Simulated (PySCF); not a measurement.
# BHLYP/def2-TZVPPD run of Na2 (SMILES [Na][Na])

Aim: the vertical singlet–triplet gap of Na2 at BHLYP/def2-TZVPPD, from 2 runs. 

The calculation is run with PySCF 2.14.0.

6 further runs of the same task are left out: 6 set aside as unsound or not needed. Runs told in other sessions of the task aren't counted.

### Step 1. Starting point

The species is Na2 (2 atoms), meant as a singlet with charge 0. As SMILES, `[Na][Na]`. The shape comes from GFN2-xTB, which is rough for such elements, and wasn't checked as a minimum.

Bond lengths: Na1–Na2 2.737 Å.

### Step 2. The energy at BHLYP/def2-TZVPPD

input.xyz

```xyz
2
Na2
Na     0.000000     0.000000     0.000000
Na     0.000000     0.000000     2.736820
```

input.py

```python
from pyscf import gto, dft

system = gto.M(
    atom='input.xyz',
    basis='def2-tzvppd',
    charge=0,
    max_memory=1860,
    verbose=4,
)

mf = dft.RKS(system)
mf.xc = 'bhandhlyp'
mf.conv_tol = 1e-10
mf.grids.level = 5
mf.kernel()
if not mf.converged:
    mf = mf.newton().run(mf.mo_coeff, mf.mo_occ)

energy = mf.e_tot
print('E(%s) = %.9f' % ('BHLYP', energy))
```

Run with:

```bash
$ OMP_NUM_THREADS=1 python input.py
```

Standard output:

```text
PySCF version 2.14.0

[INPUT] num. atoms = 2
[INPUT] num. electrons = 22
[INPUT] charge = 0
[INPUT] spin (= nelec alpha-beta = 2S) = 0
[INPUT] symmetry False subgroup None
[INPUT] Mole.unit = angstrom
[INPUT] Symbol           X                Y                Z      unit          X                Y                Z       unit  Magmom
[INPUT]  1 Na     0.000000000000   0.000000000000   0.000000000000 AA    0.000000000000   0.000000000000   0.000000000000 Bohr   0.0
[INPUT]  2 Na     0.000000000000   0.000000000000   2.736820000000 AA    0.000000000000   0.000000000000   5.171840252232 Bohr   0.0

nuclear repulsion = 23.3959275806666
number of shells = 26
number of NR pGTOs = 112
number of NR cGTOs = 70
basis = def2-tzvppd
ecp = {}

******** <class 'pyscf.dft.rks.RKS'> ********
method = RKS
initial guess = minao
damping factor = 0
level_shift factor = 0
DIIS = <class 'pyscf.scf.diis.CDIIS'>
diis_start_cycle = 1
diis_space = 8
diis_damp = 0
SCF conv_tol = 1e-10
SCF conv_tol_grad = None
SCF max_cycles = 50
direct_scf = True
direct_scf_tol = 1e-13
XC library pyscf.dft.libxc version 7.0.0
    S. Lehtola, C. Steigemann, M. J.T. Oliveira, and M. A.L. Marques.,  SoftwareX 7, 1–5 (2018)
XC functionals = bhandhlyp
    Defined through Gaussian implementation.
radial grids:
    Treutler-Ahlrichs [JCP 102, 346 (1995); DOI:10.1063/1.469408] (M4) radial grids

becke partition: Becke, JCP 88, 2547 (1988); DOI:10.1063/1.454033
pruning grids: <function nwchem_prune>
grids dens level: 5
symmetrized grids: False
atomic radii adjust function: <function treutler_atomic_radii_adjust>
small_rho_cutoff = 0
Set gradient conv threshold to 1e-05
Initial guess from minao.
tot grids = 81200
init E= -324.551071643725
  HOMO = -0.15442343404054  LUMO = -0.0499077954228229  gap/eV = 2.84402
cycle= 1 E= -324.558525826783  delta_E= -0.00745  |g|= 0.0805  |ddm|= 0.854
  HOMO = -0.151285864797851  LUMO = -0.0300829638177253  gap/eV = 3.29810
cycle= 2 E= -324.55925273413  delta_E= -0.000727  |g|= 0.0312  |ddm|= 0.0657
  HOMO = -0.152375731334801  LUMO = -0.0298502947696511  gap/eV = 3.33409
cycle= 3 E= -324.559366331211  delta_E= -0.000114  |g|= 0.00417  |ddm|= 0.0187
  HOMO = -0.152477016112141  LUMO = -0.0296919247173832  gap/eV = 3.34115
cycle= 4 E= -324.559369578623  delta_E= -3.25e-06  |g|= 0.000993  |ddm|= 0.00462
  HOMO = -0.1522916731668  LUMO = -0.0295586159621504  gap/eV = 3.33974
cycle= 5 E= -324.559369810899  delta_E= -2.32e-07  |g|= 0.000137  |ddm|= 0.002
  HOMO = -0.152249746879367  LUMO = -0.0295281022162559  gap/eV = 3.33943
cycle= 6 E= -324.559369826185  delta_E= -1.53e-08  |g|= 1.18e-05  |ddm|= 0.000822
  HOMO = -0.152253981446732  LUMO = -0.0295296737163024  gap/eV = 3.33950
cycle= 7 E= -324.559369826505  delta_E= -3.2e-10  |g|= 7.46e-07  |ddm|= 0.000143
  HOMO = -0.152254065408822  LUMO = -0.0295296529947935  gap/eV = 3.33950
cycle= 8 E= -324.559369826507  delta_E= -1.93e-12  |g|= 3.75e-08  |ddm|= 8.47e-06
  HOMO = -0.152254059800163  LUMO = -0.0295296440239809  gap/eV = 3.33950
Extra cycle  E= -324.559369826506  delta_E= 7.96e-13  |g|= 7.89e-09  |ddm|= 2.37e-07
converged SCF energy = -324.559369826506
E(BHLYP) = -324.559369827
```

Run time: 1.9 s. Hardware: 1 thread of AMD EPYC 9R45 (Zen 5), shared host; peak memory 0.32 GiB.

### Step 3. The triplet

input.py

```python
from pyscf import gto, dft

mol = gto.M(
    atom=[
    ('Na', (0.000000, 0.000000, 0.000000)),
    ('Na', (0.000000, 0.000000, 2.736820)),
],
    basis='def2-tzvppd',
    verbose=4,
    spin=2,
    max_memory=1860,
)

mf = dft.UKS(mol)
mf.xc = 'bhandhlyp'
mf.grids.level = 5
mf.conv_tol = 1e-10
mf.kernel()
if not mf.converged:
    mf = mf.newton().run(mf.mo_coeff, mf.mo_occ)

energy = mf.e_tot
print(f'total energy: {energy:.8f} hartree')
```

Run with:

```bash
$ OMP_NUM_THREADS=1 python input.py
```

Standard output:

```text
PySCF version 2.14.0

[INPUT] num. atoms = 2
[INPUT] num. electrons = 22
[INPUT] charge = 0
[INPUT] spin (= nelec alpha-beta = 2S) = 2
[INPUT] symmetry False subgroup None
[INPUT] Mole.unit = angstrom
[INPUT] Symbol           X                Y                Z      unit          X                Y                Z       unit  Magmom
[INPUT]  1 Na     0.000000000000   0.000000000000   0.000000000000 AA    0.000000000000   0.000000000000   0.000000000000 Bohr   0.0
[INPUT]  2 Na     0.000000000000   0.000000000000   2.736820000000 AA    0.000000000000   0.000000000000   5.171840252232 Bohr   0.0

nuclear repulsion = 23.3959275806666
number of shells = 26
number of NR pGTOs = 112
number of NR cGTOs = 70
basis = def2-tzvppd
ecp = {}

[... 34 lines left out ...]
WARN: HOMO -0.0499077954229952 >= LUMO -0.154423434040541
[... 38 lines left out ...]
converged SCF energy = -324.512908048018  <S^2> = 2.0000173  2S+1 = 3.0000115
total energy: -324.51290805 hartree
```

Run time: 3.3 s. Hardware: 1 thread of AMD EPYC 9R45 (Zen 5), shared host; peak memory 0.33 GiB.

### Step 4. Outcome

Level: BHLYP/def2-TZVPPD.

```
                                        quantity          value
                           singlet: total energy  -324.55937 Eh
                          singlet: dipole moment         0.00 D
                            singlet: HOMO energy       -4.14 eV
                            singlet: LUMO energy       -0.80 eV
                          singlet: HOMO–LUMO gap        3.34 eV
                           triplet: total energy  -324.51291 Eh
                          triplet: dipole moment         0.00 D
     triplet: HOMO energy (highest over α and β)       -3.12 eV
      triplet: LUMO energy (lowest over α and β)       -2.12 eV
                                   triplet: ⟨S²⟩          2.000
vertical energy of the triplet above the singlet       1.264 eV
```

In words: At this shape the triplet lies 1.26 eV (122 kJ/mol) above the singlet.
